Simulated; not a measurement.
# NaS+ (triplet): correlated methods under varied settings at distance S1–Na2 = 2.856 Å

Aim: run NaS+ (triplet) at one geometry under a spread of methods and options, and see what each costs and gives.

Method: the settings change from run to run; program: unnamed code, Gaussian basis.

61 further runs of the same task are left out: 46 for a known fault of the program, 12 that didn't finish, 3 set aside as unsound or not needed.

## (1) What is computed

The geometry derives from a PBE0/def2-TZVP stationary point (not a proven minimum). One bond is set to the value named and the two fragments are kept rigid.

2 atoms, charge 1, spin multiplicity 3.

Atoms are counted from 1 here; the program's logs count them from 0.

Bond lengths: S1–Na2 2.856 Å.

As a file:

```xyz
2

S     0.0000    0.0000    0.0000
Na    0.0000    0.0000    2.8559
```

## (2) CCSD(T) on ROHF/aug-cc-pVDZ

Input file in.yaml:

```yaml
crystal:
  periodic: [false, false, false]
  atoms:
    - {symbol: S, position_ang: [0.000000, 0.000000, 0.000000]}
    - {symbol: Na, position_ang: [0.000000, 0.000000, 2.855900]}
basis:
  gaussian: {orbitals: aug-cc-pVDZ}
total_charge: 1
magnetization: {spin_polarized: false, initial_magnetization: 2}
correlation: {method: ccsd_t, electrons: valence}
scf: {omitted_lower_state_checks: [cluster_reference]}
```

The run is started by

```console
> dft run in.yaml --threads 1 --pin off --events-out ev --progress --plain --max-ram 2393MiB
```

Output, cut to the lines that bear on the results:

```text
Functional definition: HF
  name "HF"
  cite "Fock, Z. Phys. 61, 126 (1930) doi:10.1007/BF01340294"
  parent pbe
[...]
533 factors; integrals over basis functions are off by at most 5.7e-4 eV
[...]
mean field -15216.14844076 eV, -559.1831413219 hartree, gradient 1.8e-6 eV, S^2 2.000000; 9 other end points of the search recorded, 0 dependent functions left out
6 core orbitals not correlated: weight in the atoms' cores, before any rotation towards them, 1.000 or more for the frozen orbitals, at most 0.000 for the correlated occupied ones
reference -15216.14844076 eV, -559.1831413219 hartree; 8, 6 occupied and 40, 42 virtual orbitals, 533 factors
second order -2.54371301 eV of doubles, -0.08555730 eV of singles
cycle   1  -3.03054657 eV  change   -4.0e-1 eV  update   4.0e-2
[...]
cycle   9  -3.14085999 eV  change    4.5e-6 eV  update   1.4e-5
perturbative correction -0.05950120 eV, -0.0021866289 hartree
Total energy: -15219.34880195 eV, -559.3007524265 hartree
Checks for a lower state left out: cluster_reference
```

It took 2.4 s on 1 thread of Arm Neoverse V1, shared host.

From the report: correlation -3.2004 eV; T1 0.011; largest double amplitude 0.04.

## (3) CISDT/cc-pVDZ

Input file in.yaml:

```yaml
crystal:
  periodic: [false, false, false]
  atoms:
    - {symbol: S, position_ang: [0.000000, 0.000000, 0.000000]}
    - {symbol: Na, position_ang: [0.000000, 0.000000, 2.855900]}
basis:
  gaussian: {orbitals: cc-pVDZ}
total_charge: 1
magnetization: {spin_polarized: false, initial_magnetization: 2}
correlation: {active_space: {ras: {orbitals: [2, 2, 22], electrons: 6, max_holes: 3, max_particles: 3}, fixed_orbitals: true}}
```

Launched as before.

Output:

```text
Functional definition: HF
  name "HF"
  cite "Fock, Z. Phys. 61, 126 (1930) doi:10.1007/BF01340294"
  parent pbe
  exchange = exact_x
  correlation = 0
359 factors; integrals over basis functions are off by at most 4.1e-4 eV
mean field evaluation 1: about -15215.7187 eV, gradient 9.8e0 eV
mean field evaluation 2: about -15215.7316 eV, gradient 9.8e0 eV
mean field evaluation 4: about -15216.0851 eV, gradient 5.1e-1 eV
mean field evaluation 8: about -15216.0864 eV, gradient 4.4e-4 eV
mean field evaluation 16: about -15215.5854 eV, gradient 1.9e-6 eV
mean field evaluation 32: about -15216.0442 eV, gradient 6.4e-1 eV
mean field -15216.08639186 eV, -559.1808610670 hartree, gradient 8.2e-6 eV, S^2 2.000000; 7 other end points of the search recorded, 0 dependent functions left out
reference -15216.08639186 eV, -559.1808610670 hartree; 14, 12 occupied and 22, 24 virtual orbitals, 359 factors
state -15219.05261764 eV, -559.2898678540 hartree
Total energy: -15219.05261764 eV, -559.2898678540 hartree
```

Run time: 1.7 s. Hardware: 1 thread of Arm Neoverse V1, shared host.

From the report: 65,432 determinants.

## (4) CCSDT(Q)/B on ROHF/def2-mTZVP

Input file in.yaml:

```yaml
crystal:
  periodic: [false, false, false]
  atoms:
    - {symbol: S, position_ang: [0.000000, 0.000000, 0.000000]}
    - {symbol: Na, position_ang: [0.000000, 0.000000, 2.855900]}
basis:
  gaussian: {orbitals: def2-mTZVP}
total_charge: 1
magnetization: {spin_polarized: false, initial_magnetization: 2}
correlation: {method: ccsdt_q_b, electrons: outside_noble_gas, diis_vectors: 2}
scf: {lower_state_search: off}
```

Launched as before.

Output, cut to the lines that bear on the results:

```text
Functional definition: HF
  name "HF"
  cite "Fock, Z. Phys. 61, 126 (1930) doi:10.1007/BF01340294"
  parent pbe
[...]
549 factors; integrals over basis functions are off by at most 1.2e-7 eV
[...]
mean field -15216.03485121 eV, -559.1789669831 hartree, gradient 3.3e-6 eV, S^2 2.000000; 0 other end points of the search recorded, 0 dependent functions left out
10 core orbitals not correlated: weight in the atoms' cores, before any rotation towards them, 1.000 or more for the frozen orbitals, at most 0.000 for the correlated occupied ones
reference -15216.03485121 eV, -559.1789669831 hartree; 4, 2 occupied and 22, 24 virtual orbitals, 549 factors
second order -2.38782194 eV of doubles, -0.07979552 eV of singles
cycle   1  -2.85037932 eV  change   -3.8e-1 eV  update   4.1e-2
[...]
cycle  21  -3.00740157 eV  change   -1.7e-7 eV  update   6.0e-7
perturbative correction -0.00237929 eV, -0.0000874373 hartree
Total energy: -15219.04463207 eV, -559.2895743894 hartree
Checks for a lower state left out: stability, starts, cluster_reference, orbital_swaps, neighbouring_geometries, increment
```

Run time: 3 s. Hardware: 1 thread of Arm Neoverse V1, shared host.

From the report: correlation -3.0098 eV; T1 0.016; largest double amplitude 0.05.

## (5) NEVPT4(SD)(4,8)/cc-pVDZ

Input file in.yaml:

```yaml
crystal:
  periodic: [false, false, false]
  atoms:
    - {symbol: S, position_ang: [0.000000, 0.000000, 0.000000]}
    - {symbol: Na, position_ang: [0.000000, 0.000000, 2.855900]}
basis:
  gaussian: {orbitals: cc-pVDZ, fitting: {mean_field: def2-universal-jkfit}}
total_charge: 1
magnetization: {spin_polarized: false, initial_magnetization: 2}
correlation: {method: fic_nevpt4_sd, electrons: outside_noble_gas, active_space: {window: {electrons: 4, orbitals: 8}, states: [{multiplicity: 3, weights: [1, 0.5, 1]}]}}
```

Same command.

Output, cut to the lines that bear on the results:

```text
Functional definition: HF
  name "HF"
  cite "Fock, Z. Phys. 61, 126 (1930) doi:10.1007/BF01340294"
  parent pbe
[...]
240 factors; integrals over basis functions are off by at most 2.0e-1 eV
[...]
mean field -15216.08639778 eV, -559.1808612846 hartree, gradient 2.3e-6 eV, S^2 2.000000; 7 other end points of the search recorded, 0 dependent functions left out
reference -15216.08639778 eV, -559.1808612846 hartree; 14, 12 occupied and 22, 24 virtual orbitals, 240 factors
state -15217.14465025 eV, -559.2197513455 hartree
state -15216.64952671 eV, -559.2015558912 hartree
state -15216.64952671 eV, -559.2015558912 hartree
state -15217.14465025 eV, -559.2197513455 hartree; corrected -15219.04497583 eV, -559.2895870225 hartree
state -15216.64952671 eV, -559.2015558912 hartree; corrected -15218.54217250 eV, -559.2711093409 hartree
state -15216.64952671 eV, -559.2015558912 hartree; corrected -15218.54217250 eV, -559.2711093409 hartree
an earlier search ended where averaged states of different weights were degenerate, so these states were given the mean of their weights and the orbitals were optimised with it
Total energy: -15218.74329383 eV, -559.2785004135 hartree
```

It took 7.5 s on 1 thread of Arm Neoverse V1, shared host.

From the report: 198 determinants; active occupations (of the averaged states) 1.38, 1.29, 1.29, 0.01, 0.01, 0.01, 0.01, 0.01.

## (6) MRCISD+Q(6,6)/cc-pVDZ

Input file in.yaml:

```yaml
crystal:
  periodic: [false, false, false]
  atoms:
    - {symbol: S, position_ang: [0.000000, 0.000000, 0.000000]}
    - {symbol: Na, position_ang: [0.000000, 0.000000, 2.855900]}
basis:
  gaussian: {orbitals: cc-pVDZ}
total_charge: 1
magnetization: {spin_polarized: false, initial_magnetization: 2}
hamiltonian: {pseudopotentials: {relativity: scalar}}
correlation: {method: fic_mrcisd_q, electrons: outside_noble_gas, active_space: {window: {electrons: 6, orbitals: 6}, states: [{multiplicity: 3, weights: [0.5, 1]}, {multiplicity: 5, weights: [1]}]}}
```

The command is unchanged.

Output, cut to the lines that bear on the results:

```text
Functional definition: HF
  name "HF"
  cite "Fock, Z. Phys. 61, 126 (1930) doi:10.1007/BF01340294"
  parent pbe
[...]
658 factors; integrals over basis functions are off by at most 2.2e-7 eV
[...]
mean field -15247.45778677 eV, -560.3337385659 hartree, gradient 3.6e-6 eV, S^2 2.000000; 7 other end points of the search recorded, 0 dependent functions left out
reference -15247.45778677 eV, -560.3337385659 hartree; 14, 12 occupied and 22, 24 virtual orbitals, 658 factors
state -15247.73093682 eV, -560.3437766447 hartree
state -15247.22100503 eV, -560.3250369971 hartree
contracted CI cycle   1: correlation 0.00000000 eV, 0.0000000000 hartree, residual 1.18e1 eV
contracted CI cycle   2: correlation -2.51512484 eV, -0.0924291330 hartree, residual 2.19e0 eV
contracted CI cycle   3: correlation -2.60483471 eV, -0.0957259100 hartree, residual 3.27e-1 eV
[...]
state -15242.08246926 eV, -560.1361992908 hartree
contracted CI cycle   1: correlation 0.00000000 eV, 0.0000000000 hartree, residual 1.07e1 eV
contracted CI cycle   2: correlation -2.33111275 eV, -0.0856668134 hartree, residual 1.45e0 eV
contracted CI cycle   3: correlation -2.36873342 eV, -0.0870493476 hartree, residual 2.11e-1 eV
contracted CI cycle   4: correlation -2.36968994 eV, -0.0870844991 hartree, residual 4.04e-2 eV
contracted CI cycle   5: correlation -2.36973239 eV, -0.0870860592 hartree, residual 9.75e-3 eV
contracted CI cycle   6: correlation -2.36973499 eV, -0.0870861548 hartree, residual 2.29e-3 eV
contracted CI cycle   7: correlation -2.36973513 eV, -0.0870861598 hartree, residual 5.71e-4 eV
contracted CI cycle   8: correlation -2.36973514 eV, -0.0870861601 hartree, residual 1.42e-4 eV
state -15242.08246926 eV, -560.1361992908 hartree; corrected -15244.58473063 eV, -560.2281557000 hartree
Total energy: -15247.91875629 eV, -560.3506788831 hartree
Relativity: scalar
```

Run time: 7 s. Hardware: 1 thread of Arm Neoverse V1, shared host.

From the report: 400 determinants; active occupations (of the averaged states) 1.99, 1.40, 1.20, 1.00, 0.40, 0.01.

## (7) The runs in one table

Where basis and cores are those of an earlier FCI/cc-pVDZ run (-15219.0884 eV), and the state is the same kind, the miss against it is given.

```csv
level,correlated,functions,energy (eV),from FCI (meV),time
CCSD(T) on ROHF/aug-cc-pVDZ,valence,54,-15219.3488,,2.4 s
CISDT/cc-pVDZ,outside noble gas,36,-15219.0526,35.8,1.7 s
CCSDT(Q)/B on ROHF/def2-mTZVP,outside noble gas,36,-15219.0446,,3 s
"NEVPT4(SD)(4,8)/cc-pVDZ (mean of several states)",outside noble gas,36,-15218.7433,,7.5 s
"MRCISD+Q(6,6)/cc-pVDZ (mean of several states, relativity set)",outside noble gas,36,-15247.9188,,7 s
```

## (8) Outcome

| quantity | value |
| --- | --- |
| runs | 5 |
| quickest | CISDT/cc-pVDZ, 1.7 s |
| slowest | NEVPT4(SD)(4,8)/cc-pVDZ (mean of several states), 7.5 s |

What this shows: Total energies in different bases, with other cores or another treatment of relativity can't be set against each other. NEVPT4(SD)(4,8)/cc-pVDZ (mean of several states) took 4 times as long as CISDT/cc-pVDZ; the jobs differ in more than the method.
